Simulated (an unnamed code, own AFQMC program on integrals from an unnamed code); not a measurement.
# CHN (singlet): quantum Monte Carlo beside coupled cluster at distance N1–C2 = 1.163 Å, cc-pVDZ, part 2 of 2

unnamed code, Gaussian basis, and an in-house AFQMC program on its integrals; all values are calculated; cc-pVDZ, frozen cores.

## 10. Phaseless AFQMC, CISD trial on RHF

It reads the integrals that the CCSD(T) run on this determinant wrote.

Run with:

```console
> afqmc ham --method phaseless --trial cisd --walkers 100 --populations 1 --least-time 40 --time-step 0.005 --steps-per-block 50 --equilibration-blocks 28 --max-blocks 300 --target-error 0.00038 --factor-cut 1e-05 --seed 5231 --release-times 0.24,0.51,0.99,1.62,2.4 --release-step 0.03 --release-every 4 --taylor-order 6
```

What it wrote:

```text
orbitals 31  electrons 5 5  factors 227 of 315
reference energy -92.86624241 Eh
CCSD correlation -0.28512313 Eh in 10 cycles, weight of the determinant in the CISD state 0.8922
energy of the start -93.151365 Eh
 block  time / (1/Eh)  mean weight  energy / Eh
     1     0.250  0.9982  -93.149729
     2     0.500  0.9999  -93.150646
     3     0.750  1.0006  -93.153667
     4     1.000  1.0001  -93.161831
     5     1.250  0.9986  -93.163684
     6     1.500  0.9969  -93.157326
     7     1.750  1.0009  -93.159803
     8     2.000  0.9988  -93.157089
     9     2.250  1.0004  -93.157190
    10     2.500  0.9983  -93.156047
    17     4.250  1.0009  -93.159425
    25     6.250  0.9994  -93.156379
    33     8.250  1.0004  -93.164577
    41    10.250  1.0014  -93.172779
    49    12.250  0.9993  -93.168618
    57    14.250  0.9986  -93.163672
    65    16.250  1.0017  -93.160816
    73    18.250  0.9996  -93.162005
    81    20.250  0.9995  -93.156429
    89    22.250  1.0002  -93.165035
    97    24.250  0.9995  -93.160330
   105    26.250  0.9968  -93.166646
   113    28.250  0.9998  -93.156213
   121    30.250  1.0011  -93.166000
   129    32.250  0.9994  -93.162349
   137    34.250  1.0014  -93.162083
   145    36.250  1.0005  -93.162824
   153    38.250  0.9999  -93.164067
   161    40.250  0.9999  -93.161965
   169    42.250  0.9990  -93.166077
   177    44.250  0.9981  -93.162179
   185    46.250  0.9971  -93.172840
   193    48.250  1.0012  -93.158513
   201    50.250  1.0013  -93.152675
   209    52.250  1.0002  -93.161079
   217    54.250  0.9995  -93.162610
   225    56.250  0.9984  -93.166272
   233    58.250  0.9990  -93.161568
   241    60.250  0.9997  -93.161128
   249    62.250  1.0006  -93.161619
   257    64.250  1.0004  -93.163106
   265    66.250  0.9994  -93.165861
   273    68.250  0.9989  -93.179423
   281    70.250  1.0007  -93.165646
   289    72.250  0.9990  -93.167327
   297    74.250  1.0011  -93.174665
   305    76.250  1.0000  -93.181953
   313    78.250  0.9988  -93.161863
   321    80.250  1.0011  -93.159697
blocks merged  error / Eh  count
     1  0.000356  300
     2  0.000424  150
     4  0.000497  75
     8  0.000632  37
    16  0.000678  18
    32  0.000628  9
released: time / (1/Eh)  energy / Eh  error  mean overlap
  0.24  -93.163658  0.000579  0.9971
  0.51  -93.164450  0.000461  0.9844
  0.99  -93.164578  0.000447  0.9668
  1.62  -93.164809  0.000518  0.9664
  2.40  -93.165106  0.000542  0.9411
energy -93.164344 +/- 0.000678 Eh
```

Energy -2535.1309 ± 0.0184 eV. Caveats: constraint bias not in the error; error above the target.

## 11. Phaseless AFQMC, single-determinant trial on RHF

It reads the integrals that the CCSD(T) run on this determinant wrote.

Run with:

```console
> afqmc ham --method phaseless --trial hf --walkers 200 --populations 1 --least-time 40 --time-step 0.005 --steps-per-block 20 --equilibration-blocks 112 --max-blocks 600 --target-error 0.00114 --factor-cut 1e-05 --seed 810 --taylor-order 6
```

What it wrote:

```text
orbitals 31  electrons 5 5  factors 227 of 315
reference energy -92.86624241 Eh
CCSD correlation -0.28512313 Eh in 10 cycles, weight of the determinant in the CISD state 0.8922
energy of the start -92.866242 Eh
 block  time / (1/Eh)  mean weight  energy / Eh
     1     0.100  1.0018  -92.936996
     2     0.200  1.0016  -92.994390
     3     0.300  1.0011  -93.037976
     4     0.400  1.0001  -93.054498
     5     0.500  1.0000  -93.080876
     6     0.600  1.0014  -93.100063
     7     0.700  1.0019  -93.116588
     8     0.800  1.0009  -93.127770
     9     0.900  1.0006  -93.143843
    10     1.000  0.9991  -93.136820
    18     1.800  0.9991  -93.148027
    35     3.500  1.0004  -93.171149
    52     5.200  0.9996  -93.172804
    69     6.900  0.9977  -93.154125
    86     8.600  0.9996  -93.172940
   103    10.300  0.9994  -93.122918
   120    12.000  1.0014  -93.179375
   137    13.700  0.9993  -93.160977
   154    15.400  0.9988  -93.160903
   171    17.100  0.9988  -93.148298
   188    18.800  1.0014  -93.208983
   205    20.500  0.9989  -93.204560
   222    22.200  1.0013  -93.178052
   239    23.900  1.0003  -93.166117
   256    25.600  1.0006  -93.120676
   273    27.300  0.9992  -93.177932
   290    29.000  1.0015  -93.188946
   307    30.700  1.0001  -93.176076
   324    32.400  0.9998  -93.144332
   341    34.100  1.0003  -93.166262
   358    35.800  1.0004  -93.160543
   375    37.500  1.0001  -93.133781
   392    39.200  0.9992  -93.137837
   409    40.900  0.9983  -93.117655
   426    42.600  1.0013  -93.177681
   443    44.300  1.0009  -93.158504
   460    46.000  0.9991  -93.170642
   477    47.700  0.9999  -93.167275
   494    49.400  0.9992  -93.165886
   511    51.100  1.0004  -93.183488
   528    52.800  0.9990  -93.177105
   545    54.500  1.0021  -93.141489
   562    56.200  0.9994  -93.156175
   579    57.900  1.0002  -93.144804
   596    59.600  1.0018  -93.172519
   613    61.300  1.0014  -93.181460
   630    63.000  0.9995  -93.181760
   647    64.700  1.0013  -93.151565
   664    66.400  0.9996  -93.178587
   681    68.100  1.0010  -93.190038
   698    69.800  1.0001  -93.161390
blocks merged  error / Eh  count
     1  0.000929  600
     2  0.001240  300
     4  0.001591  150
     8  0.002047  75
    16  0.002364  37
    32  0.002668  18
    64  0.003154  9
energy -93.165335 +/- 0.002668 Eh
```

Energy -2535.1579 ± 0.0726 eV. Caveats: constraint bias not in the error; error above the target.

## 12. Free-projection AFQMC, CISD trial on RHF

It reads the integrals that the CCSD(T) run on this determinant wrote.

Run with:

```console
> afqmc ham --method free --trial cisd --walkers 100 --time-step 0.03 --max-blocks 80 --target-error 0.00038 --factor-cut 1e-05 --seed 9383 --times 0,0.21,0.42,0.81,1.2,1.8,2.4,3 --taylor-order 8
```

What it wrote:

```text
orbitals 31  electrons 5 5  factors 227 of 315
reference energy -92.86624241 Eh
CCSD correlation -0.28512313 Eh in 10 cycles, weight of the determinant in the CISD state 0.8922
repeat  energy at the last time / Eh  error
    10  -93.162008  0.001230
    20  -93.163425  0.001382
    30  -93.164153  0.001156
    40  -93.163899  0.000937
    50  -93.163640  0.000862
    60  -93.163884  0.000797
    70  -93.164067  0.000765
    80  -93.163957  0.000697
time / (1/Eh)  energy / Eh  error  mean overlap
  0.00  -93.152200  0.000444  1.1228
  0.21  -93.158760  0.000417  1.1130
  0.42  -93.160777  0.000334  1.1185
  0.81  -93.162232  0.000369  1.1311
  1.20  -93.163463  0.000418  1.1360
  1.80  -93.163954  0.000435  1.1449
  2.40  -93.164288  0.000620  1.1513
  3.00  -93.163957  0.000697  1.1580
energy -93.163957 +/- 0.000697 Eh
```

Energy -2535.1204 ± 0.0190 eV. Caveats: remainder of the start not in the error; error above the target.

## 13. Phaseless AFQMC, single-determinant trial on RHF (settings varied)

It reads the integrals that the CCSD(T) run on this determinant wrote.

Run with:

```console
> afqmc ham --method phaseless --trial hf --walkers 160 --populations 1 --least-time 40 --time-step 0.0025 --steps-per-block 25 --equilibration-blocks 160 --max-blocks 320 --target-error 0.00076 --factor-cut 1e-05 --seed 7318 --taylor-order 8
```

What it wrote:

```text
orbitals 31  electrons 5 5  factors 227 of 315
reference energy -92.86624241 Eh
CCSD correlation -0.28512313 Eh in 10 cycles, weight of the determinant in the CISD state 0.8922
energy of the start -92.866242 Eh
 block  time / (1/Eh)  mean weight  energy / Eh
     1     0.062  1.0001  -92.912821
     2     0.125  1.0009  -92.953311
     3     0.188  1.0009  -92.985369
     4     0.250  1.0001  -93.015912
     5     0.312  0.9998  -93.038533
     6     0.375  1.0007  -93.055309
     7     0.438  1.0009  -93.054286
     8     0.500  1.0004  -93.061976
     9     0.562  0.9993  -93.064387
    10     0.625  1.0002  -93.068123
    13     0.812  1.0006  -93.106430
    25     1.562  1.0016  -93.121669
    37     2.312  1.0022  -93.169151
    49     3.062  0.9995  -93.170787
    61     3.812  1.0002  -93.160979
    73     4.562  0.9996  -93.166326
    85     5.312  0.9998  -93.207573
    97     6.062  1.0010  -93.167503
   109     6.813  1.0016  -93.294349
   121     7.562  1.0002  -93.156708
   133     8.312  1.0004  -93.123562
   145     9.062  1.0000  -93.205681
   157     9.812  1.0004  -93.208092
   169    10.562  0.9995  -93.110240
   181    11.312  1.0000  -93.106381
   193    12.062  1.0005  -93.149518
   205    12.812  1.0009  -93.214185
   217    13.562  1.0009  -93.266231
   229    14.312  0.9996  -93.212076
   241    15.062  1.0002  -93.215348
   253    15.813  0.9995  -93.185240
   265    16.562  0.9999  -93.170844
   277    17.312  1.0002  -93.188303
   289    18.062  1.0005  -93.165157
   301    18.812  0.9995  -93.137430
   313    19.562  1.0001  -93.144418
   325    20.312  1.0007  -93.164760
   337    21.062  1.0004  -93.243604
   349    21.812  1.0003  -93.178815
   361    22.562  1.0004  -93.164813
   373    23.312  0.9999  -93.126464
   385    24.062  1.0002  -93.155639
   397    24.812  1.0009  -93.142979
   409    25.562  0.9991  -93.164399
   421    26.312  0.9999  -93.147755
   433    27.062  0.9995  -93.160923
   445    27.812  0.9998  -93.150631
   457    28.562  0.9997  -93.154754
   469    29.313  1.0013  -93.132142
blocks merged  error / Eh  count
     1  0.001540  320
     2  0.002105  160
     4  0.002805  80
     8  0.003680  40
    16  0.004754  20
    32  0.006605  10
energy -93.161598 +/- 0.004754 Eh
```

Energy -2535.0562 ± 0.1294 eV. The run doesn't count as converged. Caveats: constraint bias not in the error; error not settled; error above the target. The error still grows with block length (0.1001 to 0.1797 eV), so the bar may be too small.

## 14. UHF

The input, in.yaml:

```yaml
crystal:
  periodic: [false, false, false]
  atoms:
    - {symbol: N, position_ang: [0.000000, 0.000000, 0.055493]}
    - {symbol: C, position_ang: [0.000000, 0.000000, -1.107975]}
    - {symbol: H, position_ang: [0.000000, 0.000000, 1.052482]}
basis:
  gaussian: {orbitals: cc-pVDZ}
magnetization: {spin_polarized: true, initial_magnetization: 0}
hamiltonian: {xc: hf}
output: {orbitals: {seedname: orbitals}}
```

Run with:

```console
> dft run in.yaml --threads 1 --pin off --events-out ev --progress --plain --max-ram 1382MiB
```

What it wrote:

```text
Functional definition: HF
  name "HF"
  cite "Fock, Z. Phys. 61, 126 (1930) doi:10.1007/BF01340294"
  parent pbe
  exchange = exact_x
  correlation = 0
315 factors; integrals over basis functions are off by at most 1.0e-3 eV
mean field evaluation 1: about -2526.2158 eV, gradient 1.3e1 eV
mean field evaluation 2: about -2526.2165 eV, gradient 1.3e1 eV
mean field evaluation 4: about -2526.9978 eV, gradient 2.1e0 eV
mean field evaluation 8: about -2527.0192 eV, gradient 5.0e-5 eV
mean field -2527.01919155 eV, -92.8662424143 hartree, gradient 5.2e-5 eV, S^2 0.000000; 0 other end points of the search recorded, 0 dependent functions left out
reference -2527.01919155 eV, -92.8662424143 hartree; 7, 7 occupied and 26, 26 virtual orbitals, 315 factors
Total energy: -2527.01919155 eV, -92.8662424143 hartree
```

Run time: 0.12 s. Hardware: 1 thread of Intel Xeon Platinum 8488C (Sapphire Rapids), shared host.

From the report: ⟨S²⟩ of the determinant 0.000 (pure singlet: 0.00).

## 15. AFQMC on the ladder

On the RHF determinant, counted from CCSDT(Q) (a yardstick, not exact):

```tsv
level	energy (eV)	from CCSDT(Q) (kcal/mol)	statistical error (kcal/mol)
HF	-2527.0192	+186.88	
MP2	-2534.3879	+16.96	
CCSD	-2534.7778	+7.97	
CCSD(T)	-2535.0842	+0.90	
CCSDT(Q)	-2535.1233	0.00	
Phaseless AFQMC, CISD trial, step 0.005, 100 walkers	-2535.1309	-0.18	0.43
Phaseless AFQMC, single-determinant trial, step 0.005, 200 walkers	-2535.1579	-0.80	1.67
Free-projection AFQMC, CISD trial, step 0.03, 100 walkers	-2535.1204	+0.07	0.44
```

The functionals' totals stand on their own zeros and serve differences with other points: PBE -2538.506 eV; r2SCAN -2540.153 eV; PBE0 -2538.597 eV; B3LYP -2541.700 eV; wB97M-V -2540.948 eV; B2PLYP -2539.274 eV.

## 16. What came out

What follows sums up all 2 parts.

```
                                                      quantity                  value
                                  CCSD(T) on RHF from CCSDT(Q)         +0.90 kcal/mol
              Phaseless AFQMC, CISD trial on RHF from CCSDT(Q)  -0.18 ± 0.43 kcal/mol
Phaseless AFQMC, single-determinant trial on RHF from CCSDT(Q)  -0.80 ± 1.67 kcal/mol
        Free-projection AFQMC, CISD trial on RHF from CCSDT(Q)  +0.07 ± 0.44 kcal/mol
```

On RHF the phaseless walk with the CISD trial lies -0.18 kcal/mol from CCSDT(Q), within three error bars. Free projection has no constraint; at the last time it gives +0.07 ± 0.44 kcal/mol. Error bars are statistical and leave out the constraint, the time step and what remains of the start.
